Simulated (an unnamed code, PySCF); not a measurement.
For zinc-blende AlP, PBE in the unnamed code (plane waves, PAW) gives:

| Property | Result |
|---|---|
| lattice constant a | 5.508 Å |
| bulk modulus B0 | 82.6 GPa |

Question: What does CCSD (PySCF, GTH pseudopotentials with an all-electron, non-relativistic correction, Gaussian basis) give for the same quantities?

Answer: 
- lattice constant a: 5.462 Å, uncertain by about 0.02 Å (shrinks by 0.8 %)
- bulk modulus: 93.3 GPa, uncertain by about 2.8 GPa (rises by 13 %)

For comparison: lattice constant a 5.451 Å (measured, static lattice: zero-point anharmonic expansion removed; as tabulated in Mejia-Rodriguez and Trickey (2018), arXiv:1807.09216).

Changes are worked out from the printed values.

Unless a cell is named, each level is at its own relaxed cell (PBE 20.88, CCSD 20.37 Å³/atom).

The unnamed code's density-functional and Hartree–Fock values are scalar-relativistic unless marked +SOC, with PAW data made under PBE.

The unnamed code is a first-principles code.
